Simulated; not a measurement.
Si2W (MoSi2 or CaC2 type, space group No. 139), the unnamed program at the LDA level (PAW), all energies at zero smearing, with the estimated change up to a 700 eV cutoff added, with one set of potentials and settings (totals compare only within such a set). Cell of 3 atoms (2 Si, 1 W): -11349.305 eV.

| element | reference phase | E (eV/atom) |
|---|---|---|
| Si | Fd-3m, 2 atoms in the cell | -608.6500 |
| W | Im-3m, 1 atoms in the cell | -10130.6821 |

Formation energy per atom, worked out: (-11349.305 − 2×(-608.6500) − 1×(-10130.6821))/3 = -0.441 eV/atom (-43 kJ per mol of atoms), at 0 K, without zero-point energy or fitted corrections.

Measured, for comparison: ΔH_f (eV/atom) -0.28 [room temperature; 298 K; as given in Amanda Wang, Ryan Kingsbury, Matthew McDermott et al., Scientific Reports (2021), doi:10.1038/s41598-021-94550-5] against -0.44. The calculation is for a static lattice.

Space group I4/mmm (MoSi2 or CaC2 type). The cell was relaxed with LDA under the symmetry of its start. The run is not spin-polarised. The references are the lowest solids computed at this level, not always the standard phases. Spin–orbit coupling is left out wherever it is not named.

Potentials: the earlier of the program's two PAW sets. The files were generated under PBE; for other functionals the program regenerates the frozen cores, and for LDA and PBEsol the local potential too.
